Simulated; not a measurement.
**AlH₃+ (doublet): one geometry, many settings at distance Al1–H3 = 2.820 Å**

What do other methods and options give for AlH₃+ (doublet) at this geometry, and how long do they take?

Computed with an electronic-structure code, Gaussian basis. Level: the settings change from run to run.

39 further runs of the same task are left out: 20 for a known fault of the program, 14 that didn't finish, 5 set aside as unsound or not needed.

## (1) The system

The geometry derives from a PBE0/def2-TZVP stationary point (not a proven minimum). One bond is set to the value named and the two fragments are kept rigid.

4 atoms, charge 1, spin multiplicity 2.

Atoms are counted from 1 here; the program's logs count them from 0.

Bond lengths: Al1–H2 1.560 Å.

Coordinates:

```
Al    0.0000    0.0526   -0.0421
H     0.0000    0.2216   -1.5933
H     0.0000    0.3581    2.7613
H     0.0000   -1.9866   -0.0421
```

## (2) CISD/6-31G

Contents of in.yaml:

```yaml
crystal:
  periodic: [false, false, false]
  atoms:
    - {symbol: Al, position_ang: [0.000000, 0.052559, -0.042064]}
    - {symbol: H, position_ang: [0.000000, 0.221601, -1.593262]}
    - {symbol: H, position_ang: [0.000000, 0.358062, 2.761339]}
    - {symbol: H, position_ang: [0.000000, -1.986613, -0.042064]}
basis:
  gaussian: {orbitals: 6-31G}
total_charge: 1
magnetization: {spin_polarized: false, initial_magnetization: 1}
correlation: {active_space: {ras: {orbitals: [7, 1, 11], electrons: 15, max_holes: 2, max_particles: 2}, fixed_orbitals: true}}
accuracy: high
```

Started as:

```sh
> dft run in.yaml --threads 1 --pin off --events-out ev --progress --plain --max-ram 2393MiB
```

What it wrote:

```text
Functional definition: HF
  name "HF"
  cite "Fock, Z. Phys. 61, 126 (1930) doi:10.1007/BF01340294"
  parent pbe
  exchange = exact_x
  correlation = 0
409 factors; integrals over basis functions are off by at most 3.1e-9 eV
mean field evaluation 1: about -6614.5700 eV, gradient 8.6e0 eV
mean field evaluation 2: about -6614.5713 eV, gradient 8.6e0 eV
mean field evaluation 4: about -6615.9374 eV, gradient 3.2e0 eV
mean field evaluation 8: about -6616.3703 eV, gradient 3.1e-1 eV
mean field evaluation 16: about -6616.3718 eV, gradient 6.8e-8 eV
mean field -6616.37179244 eV, -243.1471786344 hartree, gradient 6.8e-8 eV, S^2 0.750000; 1 other end points of the search recorded, 0 dependent functions left out
reference -6616.37179244 eV, -243.1471786344 hartree; 8, 7 occupied and 11, 12 virtual orbitals, 409 factors
state -6618.30415972 eV, -243.2181918220 hartree
Total energy: -6618.30415972 eV, -243.2181918220 hartree
```

Wall time 0.69 s (1 thread of Arm Neoverse V1, shared host).

From the report: 9,453 determinants.

## (3) CASSCF(3,3)/cc-pVDZ

Changes to in.yaml since step 2:

```diff
@@ -8,6 +8,5 @@
 basis:
-  gaussian: {orbitals: 6-31G}
+  gaussian: {orbitals: cc-pVDZ}
 total_charge: 1
 magnetization: {spin_polarized: false, initial_magnetization: 1}
-correlation: {active_space: {ras: {orbitals: [7, 1, 11], electrons: 15, max_holes: 2, max_particles: 2}, fixed_orbitals: true}}
-accuracy: high
+correlation: {active_space: {window: {electrons: 3, orbitals: 3}, states: [{multiplicity: 2, weights: [1, 0.5, 1, 0.5]}]}}
```

The command is unchanged.

What it wrote:

```text
Functional definition: HF
  name "HF"
  cite "Fock, Z. Phys. 61, 126 (1930) doi:10.1007/BF01340294"
  parent pbe
  exchange = exact_x
  correlation = 0
592 factors; integrals over basis functions are off by at most 2.4e-7 eV
mean field evaluation 1: about -6615.4598 eV, gradient 9.3e0 eV
mean field evaluation 2: about -6615.4597 eV, gradient 9.3e0 eV
mean field evaluation 4: about -6616.8571 eV, gradient 3.3e0 eV
mean field evaluation 8: about -6617.2841 eV, gradient 2.4e-1 eV
mean field -6617.28493950 eV, -243.1807361696 hartree, gradient 2.4e-6 eV, S^2 0.750000; 1 other end points of the search recorded, 0 dependent functions left out
reference -6617.28493950 eV, -243.1807361696 hartree; 8, 7 occupied and 25, 26 virtual orbitals, 592 factors
state -6617.56287227 eV, -243.1909500107 hartree
state -6616.77452543 eV, -243.1619787986 hartree
state -6614.71172538 eV, -243.0861722951 hartree
state -6610.70837721 eV, -242.9390519634 hartree
Total energy: -6615.33868299 eV, -243.1092125623 hartree
```

Wall time 0.39 s (1 thread of Arm Neoverse V1, shared host).

From the report: 9 determinants; active occupations (of the averaged states) 1.46, 0.98, 0.56.

## (4) MP2 on ROHF/aug-cc-pVDZ

Changes to in.yaml since step 3:

```diff
@@ -8,5 +8,6 @@
 basis:
-  gaussian: {orbitals: cc-pVDZ}
+  gaussian: {orbitals: aug-cc-pVDZ}
 total_charge: 1
 magnetization: {spin_polarized: false, initial_magnetization: 1}
-correlation: {active_space: {window: {electrons: 3, orbitals: 3}, states: [{multiplicity: 2, weights: [1, 0.5, 1, 0.5]}]}}
+correlation: {method: mp2, electrons: outside_noble_gas}
+accuracy: high
```

Same command.

What it wrote:

```text
Functional definition: HF
  name "HF"
  cite "Fock, Z. Phys. 61, 126 (1930) doi:10.1007/BF01340294"
  parent pbe
  exchange = exact_x
  correlation = 0
1065 factors; integrals over basis functions are off by at most 3.2e-9 eV
mean field evaluation 1: about -6615.3999 eV, gradient 9.7e0 eV
mean field evaluation 2: about -6615.4010 eV, gradient 9.7e0 eV
mean field evaluation 4: about -6616.8341 eV, gradient 3.4e0 eV
mean field evaluation 8: about -6617.3572 eV, gradient 2.8e-1 eV
mean field evaluation 16: about -6615.2878 eV, gradient 6.2e0 eV
mean field -6617.35946962 eV, -243.1834751013 hartree, gradient 2.7e-8 eV, S^2 0.750000; 1 other end points of the search recorded, 0 dependent functions left out
mean field evaluation 32: about -6617.9952 eV, gradient 2.7e-4 eV
unrestricted determinant -6617.99520801 eV, -243.2068380560 hartree, S^2 1.4042
5 core orbitals not correlated: weight in the atoms' cores, before any rotation towards them, 1.000 or more for the frozen orbitals, at most 0.000 for the correlated occupied ones
reference -6617.35946962 eV, -243.1834751013 hartree; 3, 2 occupied and 46, 47 virtual orbitals, 1065 factors
second order -1.67393530 eV of doubles, -0.00400472 eV of singles
Total energy: -6619.03740965 eV, -243.2451382598 hartree
```

Run time: 0.84 s. Hardware: 1 thread of Arm Neoverse V1, shared host.

## (5) BCCD on UHF/STO-3G

Changes to in.yaml since step 4:

```diff
@@ -8,6 +8,6 @@
 basis:
-  gaussian: {orbitals: aug-cc-pVDZ}
+  gaussian: {orbitals: STO-3G}
 total_charge: 1
-magnetization: {spin_polarized: false, initial_magnetization: 1}
-correlation: {method: mp2, electrons: outside_noble_gas}
-accuracy: high
+magnetization: {spin_polarized: true, initial_magnetization: 1}
+correlation: {method: bccd, electrons: outside_noble_gas}
+output: {forces: true}
```

The command is unchanged.

What it wrote:

```text
Functional definition: HF
  name "HF"
  cite "Fock, Z. Phys. 61, 126 (1930) doi:10.1007/BF01340294"
  parent pbe
  exchange = exact_x
  correlation = 0
127 factors; integrals over basis functions are off by at most 1.2e-4 eV
mean field evaluation 1: about -6536.4333 eV, gradient 1.0e1 eV
mean field evaluation 2: about -6536.4327 eV, gradient 1.0e1 eV
mean field evaluation 4: about -6538.4727 eV, gradient 1.9e0 eV
mean field evaluation 8: about -6538.4081 eV, gradient 8.9e-2 eV
mean field evaluation 16: about -6539.7325 eV, gradient 6.7e-5 eV
mean field evaluation 32: about -6539.4896 eV, gradient 9.0e-1 eV
mean field evaluation 64: about -6539.7324 eV, gradient 3.6e-2 eV
mean field evaluation 96: about -6539.5230 eV, gradient 1.2e-2 eV
mean field evaluation 128: about -6539.5118 eV, gradient 1.5e-3 eV
mean field evaluation 160: about -6539.4018 eV, gradient 1.4e0 eV
mean field evaluation 192: about -6527.2097 eV, gradient 7.6e0 eV
mean field evaluation 224: about -6538.1143 eV, gradient 3.1e0 eV
mean field -6539.73246546 eV, -240.3307353159 hartree, gradient 7.8e-7 eV, S^2 1.553462; 11 other end points of the search recorded, 0 dependent functions left out
determinant -6539.73246546 eV, -240.3307353159 hartree, with singles and doubles -6540.76579494 eV, -240.3687094736 hartree
determinant -6539.51175910 eV, -240.3226245067 hartree, with singles and doubles -6540.58622358 eV, -240.3621103481 hartree
determinant -6539.25544209 eV, -240.3132050303 hartree, with singles and doubles -6540.08276822 eV, -240.3436087049 hartree
determinant -6539.73246546 eV, -240.3307353159 hartree, with singles and doubles -6540.87800831 eV, -240.3728332392 hartree
determinant -6539.51175910 eV, -240.3226245067 hartree, with singles and doubles -6540.81500443 eV, -240.3705178892 hartree
5 core orbitals not correlated: weight in the atoms' cores, before any rotation towards them, 0.999 or more for the frozen orbitals, at most 0.000 for the correlated occupied ones
reference -6539.73246546 eV, -240.3307353159 hartree; 3, 2 occupied and 4, 5 virtual orbitals, 127 factors
second order -0.48018781 eV of doubles, -0.00000000 eV of singles
cycle   1  -1.33056018 eV  change   -1.9e-1 eV  update   6.0e-2
cycle   2  -1.21538445 eV  change    1.2e-1 eV  update   3.3e-2
cycle   3  -1.16417131 eV  change    5.1e-2 eV  update   1.3e-2
cycle   4  -1.15502443 eV  change    9.1e-3 eV  update   6.9e-3
cycle   5  -1.16186894 eV  change   -6.8e-3 eV  update   4.2e-3
cycle   6  -1.16222475 eV  change   -3.6e-4 eV  update   2.7e-3
cycle   7  -1.16594236 eV  change   -3.7e-3 eV  update   2.3e-3
cycle   8  -1.17413987 eV  change   -8.2e-3 eV  update   1.8e-3
cycle   9  -1.17840952 eV  change   -4.3e-3 eV  update   1.3e-3
cycle  10  -1.17688210 eV  change    1.5e-3 eV  update   8.8e-4
cycle  11  -1.17895947 eV  change   -2.1e-3 eV  update   3.9e-4
cycle  12  -1.17684405 eV  change    2.1e-3 eV  update   3.0e-4
cycle  13  -1.17747893 eV  change   -6.3e-4 eV  update   2.3e-4
cycle  14  -1.17731572 eV  change    1.6e-4 eV  update   1.8e-4
cycle  15  -1.17710139 eV  change    2.1e-4 eV  update   1.5e-4
cycle  16  -1.17696796 eV  change    1.3e-4 eV  update   8.5e-5
cycle  17  -1.17689709 eV  change    7.1e-5 eV  update   4.6e-5
cycle  18  -1.17684523 eV  change    5.2e-5 eV  update   2.5e-5
cycle  19  -1.17682746 eV  change    1.8e-5 eV  update   1.4e-5
cycle  20  -1.17681753 eV  change    9.9e-6 eV  update   6.2e-6
cycle  21  -1.17681703 eV  change    5.0e-7 eV  update   4.3e-6
cycle  22  -1.17682152 eV  change   -4.5e-6 eV  update   3.8e-6
cycle  23  -1.17681923 eV  change    2.3e-6 eV  update   3.1e-6
cycle  24  -1.17681218 eV  change    7.1e-6 eV  update   2.6e-6
cycle  25  -1.17680625 eV  change    5.9e-6 eV  update   2.2e-6
cycle  26  -1.17680365 eV  change    2.6e-6 eV  update   1.6e-6
cycle  27  -1.17680610 eV  change   -2.4e-6 eV  update   9.6e-7
WARN: the results are in doubt because among natural orbitals full CI differs from the method by -0.086 eV
the calculation of the forces begins
Total energy: -6540.90927156 eV, -240.3739821424 hartree
Atom 0 at     0.000000     0.052559    -0.042064 Å, force     0.000000    -3.545339    -1.359882 eV/Å
Atom 1 at     0.000000     0.221601    -1.593262 Å, force     0.000000     1.258218     0.605327 eV/Å
Atom 2 at     0.000000     0.358062     2.761339 Å, force    -0.000000    -0.011410    -0.233454 eV/Å
Atom 3 at     0.000000    -1.986613    -0.042064 Å, force    -0.000000     2.298531     0.988009 eV/Å
Dipole moment:    -0.000000     0.189927     0.177392 e Å
In doubt: among natural orbitals full CI differs from the method by -0.086 eV
```

Run time: 0.48 s. Hardware: 1 thread of Arm Neoverse V1, shared host.

From the report: ⟨S²⟩ of the determinant 1.553 (pure doublet: 0.75); correlation -1.1768 eV; largest double amplitude 0.26. The determinant is far from a pure spin state, so its energy mixes those of several spin states (harmless only where they are near-degenerate, as at dissociation). The program marks this result as in doubt; its last lines say why.

## (6) CASSCF(5,6)/def2-SVP

Changes to in.yaml since step 5:

```diff
@@ -8,6 +8,7 @@
 basis:
-  gaussian: {orbitals: STO-3G}
+  gaussian: {orbitals: def2-SVP}
 total_charge: 1
-magnetization: {spin_polarized: true, initial_magnetization: 1}
-correlation: {method: bccd, electrons: outside_noble_gas}
-output: {forces: true}
+magnetization: {spin_polarized: false, initial_magnetization: 1}
+correlation: {active_space: {window: {electrons: 5, orbitals: 6}}}
+accuracy: high
+scf: {lower_state_search: light}
```

The command is unchanged.

What it wrote:

```text
Functional definition: HF
  name "HF"
  cite "Fock, Z. Phys. 61, 126 (1930) doi:10.1007/BF01340294"
  parent pbe
  exchange = exact_x
  correlation = 0
596 factors; integrals over basis functions are off by at most 6.4e-9 eV
mean field evaluation 1: about -6613.3229 eV, gradient 9.4e0 eV
mean field evaluation 2: about -6613.3238 eV, gradient 9.4e0 eV
mean field evaluation 4: about -6614.7000 eV, gradient 3.3e0 eV
mean field evaluation 8: about -6615.0865 eV, gradient 2.1e-1 eV
mean field evaluation 16: about -6614.0486 eV, gradient 6.9e0 eV
mean field -6615.08731555 eV, -243.0999749794 hartree, gradient 2.2e-8 eV, S^2 0.750000; 1 other end points of the search recorded, 0 dependent functions left out
reference -6615.08731555 eV, -243.0999749794 hartree; 8, 7 occupied and 25, 26 virtual orbitals, 596 factors
state -6616.78115873 eV, -243.1622225679 hartree
1 active orbitals were swapped for others, from the solution at -6616.77665745 eV, -243.1620571488 hartree to that at -6616.77920394 eV, -243.1621507308 hartree; typed "places" are swapped only where nearly empty or full, and so, without "given_window_search", are "orbital_numbers", "shells" and a window whose orbitals a file names under [Active]
1 active orbitals were swapped for others, from the solution at -6616.77920394 eV, -243.1621507308 hartree to that at -6616.78115873 eV, -243.1622225679 hartree; typed "places" are swapped only where nearly empty or full, and so, without "given_window_search", are "orbital_numbers", "shells" and a window whose orbitals a file names under [Active]
Total energy: -6616.78115873 eV, -243.1622225679 hartree
```

It took 1.9 s on 1 thread of Arm Neoverse V1, shared host.

From the report: 300 determinants; active occupations 1.96, 1.81, 1.00, 0.19, 0.03, 0.01.

(Part 1 of 2 ends here.)
